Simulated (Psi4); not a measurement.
# CH6Si (SMILES C[SiH3]): BLYP/def2-TZVP

Aim: the energy change on altering one bond length of CH6Si at BLYP/def2-TZVP, from 2 runs. 

The results are computed with Psi4 1.11.

4 further runs of the same task are left out: 4 that didn't finish.

**Experimental background.**

From NIST CCCBDB, for the gas: dipole moment 0.74 D.

The results are compared with them further down.

**1. The structure to begin with**

CH6Si: 8 atoms, total charge 0, spin state singlet. SMILES: `C[SiH3]`. The coordinates come from a PBE0-D4/def2-TZVP relaxation.

Bond lengths: C1–Si2 1.871 Å, C1–H3 1.092 Å, C1–H4 1.092 Å, C1–H5 1.092 Å, Si2–H6 1.488 Å, Si2–H7 1.488 Å, Si2–H8 1.488 Å. Some angles: C1–Si2–H6 110.7°, C1–Si2–H7 110.7°, C1–Si2–H8 110.7°, Si2–C1–H3 110.8°, Si2–C1–H4 110.8°, Si2–C1–H5 110.8°, H6–Si2–H7 108.2°, H6–Si2–H8 108.2°, H7–Si2–H8 108.2°, H3–C1–H4 108.1°.

**2. Energy and forces at BLYP/def2-TZVP**

File ch6si.xyz:

```xyz
8
CH6Si
C     -0.181500     0.239740    -0.940300
Si     0.162420    -0.214550     0.841500
H     -1.240470     0.112510    -1.175580
H      0.395470    -0.391420    -1.619800
H      0.086600     1.280720    -1.133860
H     -0.624960     0.646220     1.765390
H      1.605560    -0.040010     1.159870
H     -0.203110    -1.633210     1.102780
```

File run.py:

```python
import psi4

psi4.set_memory(2200000000)
psi4.set_num_threads(1)
psi4.core.set_output_file('run.log', False)

with open('ch6si.xyz') as f:
    atoms = ''.join(f.readlines()[2:])
m = psi4.geometry('0 1\n' + atoms + 'symmetry c1\nno_reorient\nno_com')

psi4.set_options({
    'puream': True,
    'e_convergence': 1e-09,
    'd_convergence': 1e-08,
    'scf_type': 'pk',
    'dft_radial_points': 99,
    'dft_spherical_points': 590,
})

e, wfn = psi4.gradient('blyp/def2-TZVP', return_wfn=True)
psi4.oeprop(wfn, 'DIPOLE', 'MAYER_INDICES', 'LOWDIN_CHARGES', title='BLYP')
print('gradient / Eh bohr^-1')
print(e.np.round(6))
print(f'energy = {wfn.energy():.10f} Eh')
```

Started as:

```bash
python run.py
```

run.log:

```text
[...]
  Running in c1 symmetry.
[...]
  Nuclear repulsion =   62.848655984179004
[...]
  Multiplicity = 1
[...]
  Nalpha       = 13
  Nbeta        = 13
[...]
    Number of basis functions: 104
[...]
   @RKS iter   1:  -330.75690339658013   -9.62098e-02   9.14823e-03 DIIS/ADIIS
[...]
   @RKS iter  11:  -331.19092780402559   -1.47793e-12   1.05635e-09 DIIS
[...]
    Orbital Energies [Eh]
    ---------------------
    Doubly Occupied:
       1A    -65.448676     2A     -9.893825     3A     -5.037662
       4A     -3.454922     5A     -3.454922     6A     -3.454350
       7A     -0.631060     8A     -0.461491     9A     -0.366229
      10A     -0.366228    11A     -0.291401    12A     -0.291401
      13A     -0.286037
[...]
  @RKS Final Energy:  -331.19092780402559
   => Energetics <=
    Nuclear Repulsion Energy =             62.8486559841790040
    One-Electron Energy =                -580.7979925001477568
    Two-Electron Energy =                 215.3015911740670276
    DFT Exchange-Correlation Energy =     -28.5431824621238626
    Empirical Dispersion Energy =           0.0000000000000000
    VV10 Nonlocal Energy =                  0.0000000000000000
    Total Energy =                       -331.1909278040255913
[...]
  -Total Gradient:
     Atom            X                  Y                   Z
    ------   -----------------  -----------------  -----------------
       1        0.000318831818    -0.000429948317     0.001676064962
       2       -0.000987443923     0.001304208282    -0.005111786638
       3        0.003451662595     0.000271029451     0.001264507505
       4       -0.001723524798     0.001861853115     0.002668295076
       5       -0.000746224443    -0.003421953532     0.001131703520
       6        0.000605446981    -0.000656082571    -0.000882511686
       7       -0.001185438210    -0.000103596348    -0.000395880636
       8        0.000266584519     0.001174207238    -0.000350464076
[...]
 Multipole Moments:
 ------------------------------------------------------------------------------------
     Multipole            Electronic (a.u.)      Nuclear  (a.u.)        Total (a.u.)
 ------------------------------------------------------------------------------------
 L = 1.  Multiply by 2.5417464519 to convert [e a0] to [Debye]
 Dipole X            :         -2.3350074            2.2751736           -0.0598338
 Dipole Y            :          3.0845469           -3.0055149            0.0790320
 Dipole Z            :        -12.0980763           11.7881116           -0.3099647
 Magnitude           :                                                    0.3254294
[...]
```

On the terminal:

```text
gradient / Eh bohr^-1
[[ 0.000319 -0.00043   0.001676]
 [-0.000987  0.001304 -0.005112]
 [ 0.003452  0.000271  0.001265]
 [-0.001724  0.001862  0.002668]
 [-0.000746 -0.003422  0.001132]
 [ 0.000605 -0.000656 -0.000883]
 [-0.001185 -0.000104 -0.000396]
 [ 0.000267  0.001174 -0.00035 ]]
energy = -331.1909278040 Eh
```

Wall time 17 s (1 thread of Intel Xeon 6975P-C (Granite Rapids), shared host); peak memory 1.1 GiB.

**3. The distorted shape**

File calc.py:

```python
import psi4

psi4.set_memory(2200000000)
psi4.set_num_threads(1)
psi4.core.set_output_file('ch6si.out', False)

mol = psi4.geometry("""
0 1
C     -0.456629     0.603163    -2.365704
Si     0.162420    -0.214550     0.841500
H     -1.515599     0.475933    -2.600984
H      0.120341    -0.027997    -3.045204
H     -0.188529     1.644143    -2.559264
H     -0.624960     0.646220     1.765390
H      1.605560    -0.040010     1.159870
H     -0.203110    -1.633210     1.102780
symmetry c1
no_reorient
no_com
""")

psi4.set_options({
    'basis': 'def2-TZVP',
    'puream': True,
    'e_convergence': 1e-09,
    'd_convergence': 1e-08,
    'scf_type': 'pk',
    'dft_radial_points': 99,
    'dft_spherical_points': 590,
})

result, w = psi4.gradient("blyp", return_wfn=True)
psi4.oeprop(w, "DIPOLE", "WIBERG_LOWDIN_INDICES", "MULLIKEN_CHARGES", title="BLYP")
print('gradient / Eh bohr^-1')
print(result.np.round(6))
print(f'energy = {w.energy():.10f} Eh')
```

Started as:

```bash
python calc.py
```

ch6si.out:

```text
[...]
  Running in c1 symmetry.
[...]
  Nuclear repulsion =   47.463556440620991
[...]
  Multiplicity = 1
[...]
  Nalpha       = 13
  Nbeta        = 13
[...]
    Number of basis functions: 104
[...]
   @RKS iter   1:  -330.36249726716255   -7.88853e-02   1.03251e-02 ADIIS/DIIS
[...]
   @RKS iter  15:  -331.06467206916369   -2.44427e-12   5.00422e-10 DIIS
[...]
    Orbital Energies [Eh]
    ---------------------
    Doubly Occupied:
       1A    -65.489992     2A     -9.921114     3A     -5.074442
       4A     -3.494398     5A     -3.490590     6A     -3.490590
       7A     -0.598739     8A     -0.482249     9A     -0.343972
      10A     -0.343970    11A     -0.317227    12A     -0.317226
      13A     -0.203675
[...]
  @RKS Final Energy:  -331.06467206916369
   => Energetics <=
    Nuclear Repulsion Energy =             47.4635564406209909
    One-Electron Energy =                -549.6303236850234271
    Two-Electron Energy =                 199.4697237234306613
    DFT Exchange-Correlation Energy =     -28.3676285481919166
    Empirical Dispersion Energy =           0.0000000000000000
    VV10 Nonlocal Energy =                  0.0000000000000000
    Total Energy =                       -331.0646720691636915
[...]
  -Total Gradient:
     Atom            X                  Y                   Z
    ------   -----------------  -----------------  -----------------
       1        0.001491356414    -0.001979644188     0.007755244324
       2        0.003723669096    -0.004919303037     0.019297057519
       3        0.004260024133     0.004832270879    -0.013919381095
       4       -0.006949165594     0.008282874244    -0.010877419106
       5       -0.004833654009    -0.003168709209    -0.014206035070
       6        0.002202344545    -0.002618099121     0.003298146217
       7       -0.001412482523    -0.001505326605     0.004279969156
       8        0.001517859192     0.001075697707     0.004372334631
[...]
 Multipole Moments:
 ------------------------------------------------------------------------------------
     Multipole            Electronic (a.u.)      Nuclear  (a.u.)        Total (a.u.)
 ------------------------------------------------------------------------------------
 L = 1.  Multiply by 2.5417464519 to convert [e a0] to [Debye]
 Dipole X            :          2.4209035           -2.4040926            0.0168110
 Dipole Y            :         -3.1976189            3.1754145           -0.0222044
 Dipole Z            :         12.5415826          -12.4544970            0.0870856
 Magnitude           :                                                    0.0914305
[...]
  Mulliken Charges: (a.u.)
   Center  Symbol    Alpha    Beta     Spin     Total
       1     C     3.23605  3.23605  0.00000 -0.47210
       2    SI     6.90381  6.90381  0.00000  0.19238
       3     H     0.43831  0.43831  0.00000  0.12337
       4     H     0.43831  0.43831  0.00000  0.12337
       5     H     0.43831  0.43831  0.00000  0.12337
       6     H     0.51507  0.51507  0.00000 -0.03013
       7     H     0.51507  0.51507  0.00000 -0.03013
       8     H     0.51507  0.51507  0.00000 -0.03013
   Total alpha = 13.00000, Total beta = 13.00000, Total charge = -0.00000
[...]
```

Standard output:

```text
gradient / Eh bohr^-1
[[ 0.001491 -0.00198   0.007755]
 [ 0.003724 -0.004919  0.019297]
 [ 0.00426   0.004832 -0.013919]
 [-0.006949  0.008283 -0.010877]
 [-0.004834 -0.003169 -0.014206]
 [ 0.002202 -0.002618  0.003298]
 [-0.001412 -0.001505  0.00428 ]
 [ 0.001518  0.001076  0.004372]]
energy = -331.0646720692 Eh
```

Wall time 18 s (1 thread of Intel Xeon 6975P-C (Granite Rapids), shared host); peak memory 0.98 GiB.

**4. What came out**

Level: BLYP/def2-TZVP.

| quantity | value |
| --- | --- |
| first shape: total energy | -331.19093 Eh |
| first shape: dipole moment | 0.83 D |
| first shape: HOMO energy | -7.78 eV |
| first shape: LUMO energy | -0.03 eV |
| first shape: HOMO–LUMO gap | 7.75 eV |
| first shape: largest force on an atom | 0.276 eV/Å |
| distorted shape: total energy | -331.06467 Eh |
| distorted shape: dipole moment | 0.23 D |
| distorted shape: HOMO energy | -5.54 eV |
| distorted shape: LUMO energy | -3.68 eV |
| distorted shape: HOMO–LUMO gap | 1.86 eV |
| distorted shape: largest force on an atom | 1.042 eV/Å |
| energy change with the C1–Si2 bond stretched from 1.871 to 3.367 Å | 3.436 eV |

One bond (distorted shape) is far stretched, which a spin-restricted single reference describes badly; a broken-symmetry solution may lie lower. With the C1–Si2 bond stretched from 1.871 to 3.367 Å the energy rises by 3.44 eV (79 kcal/mol). The first shape isn't relaxed at this level, so the change isn't measured from a minimum. A restricted reference can't describe the breaking bond well at this length. The largest force (first shape) is 0.28 eV/Å: the shape isn't a stationary point for this species at this level. Experiment gives 0.74 D for the dipole moment (NIST CCCBDB), so the computed value is 0.09 D (12 %) too high.
